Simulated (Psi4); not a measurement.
**H2O (water) at PBE0/def2-SVP**

We compute the energy of H2O (water). 

The results are computed with Psi4 1.11.

5 further runs of the same task are left out: 4 that didn't finish, 1 set aside as unsound or not needed.

**What was measured.**

NIST CCCBDB quotes, for the gas: dipole moment 1.85 D.

The results are compared with them further down.

**1. The system as given**

The species is H2O (3 atoms), meant as a singlet with charge 0. SMILES: `O`. Geometry: relaxed at PBE0-D4/def2-TZVP.

Bond lengths: O1–H2 0.960 Å, O1–H3 0.960 Å. Angles: H2–O1–H3 105.1°.

**2. The energy at PBE0/def2-SVP**

calc.in reads:

```
memory 1600 MB

molecule {
  0 1
  O
  H 1 0.959561
  H 1 0.959519 2 105.05009
  symmetry c1
}

set basis def2-SVP
set reference rks
set puream true
set e_convergence 1e-09
set d_convergence 1e-08
set scf_type pk
set dft_radial_points 99
set dft_spherical_points 590

e, wfn = energy('pbe0', return_wfn=True)
oeprop(wfn, 'WIBERG_LOWDIN_INDICES', 'MULLIKEN_CHARGES', 'MAYER_INDICES', title='PBE0')
```

The run is started by

```
psi4 -n 1 calc.in calc.out
```

calc.out:

```text
[...]
  Running in c1 symmetry.
[...]
  Nuclear repulsion =    9.171301060888933
[...]
  Multiplicity = 1
[...]
  Nalpha       = 5
  Nbeta        = 5
[...]
    Number of basis functions: 24
[...]
   @RKS iter   1:   -76.14643102219132   -1.95988e-01   2.46335e-02 DIIS/ADIIS
[...]
   @RKS iter   8:   -76.27624637831806   -7.95808e-13   2.32225e-09 DIIS
[...]
    Orbital Energies [Eh]
    ---------------------
    Doubly Occupied:
       1A    -19.191519     2A     -1.006868     3A     -0.530939
       4A     -0.379067     5A     -0.305073
[...]
  @RKS Final Energy:   -76.27624637831806
   => Energetics <=
    Nuclear Repulsion Energy =              9.1713010608889327
    One-Electron Energy =                -123.0544981871503296
    Two-Electron Energy =                  44.6413754050313187
    DFT Exchange-Correlation Energy =      -7.0344246570879863
    Empirical Dispersion Energy =           0.0000000000000000
    VV10 Nonlocal Energy =                  0.0000000000000000
    Total Energy =                        -76.2762463783180635
[...]
 Multipole Moments:
 ------------------------------------------------------------------------------------
     Multipole            Electronic (a.u.)      Nuclear  (a.u.)        Total (a.u.)
 ------------------------------------------------------------------------------------
 L = 1.  Multiply by 2.5417464519 to convert [e a0] to [Debye]
 Dipole X            :          0.1456717           -0.7711998           -0.6255281
 Dipole Y            :          0.1116981           -0.5912620           -0.4795639
 Dipole Z            :          0.0000000            0.0000000            0.0000000
 Magnitude           :                                                    0.7882049
[...]
  Mulliken Charges: (a.u.)
   Center  Symbol    Alpha    Beta     Spin     Total
       1     O     4.15481  4.15481  0.00000 -0.30961
       2     H     0.42259  0.42259  0.00000  0.15481
       3     H     0.42260  0.42260  0.00000  0.15480
   Total alpha =  5.00000, Total beta =  5.00000, Total charge = -0.00000
  Mayer Bond Indices:
[...]
```

Run time: 3.3 s. Hardware: 1 thread of Intel Xeon Platinum 8488C (Sapphire Rapids), shared host; peak memory 0.33 GiB.

**3. Outcome**

At PBE0/def2-SVP:

| quantity | value |
| --- | --- |
| total energy | -76.27625 Eh |
| dipole moment | 2.00 D |
| HOMO energy | -8.30 eV |
| LUMO energy | 1.77 eV |
| HOMO–LUMO gap | 10.07 eV |

In words: Experiment gives 1.85 D for the dipole moment (NIST CCCBDB), so the computed value is 0.15 D (8 %) too high.
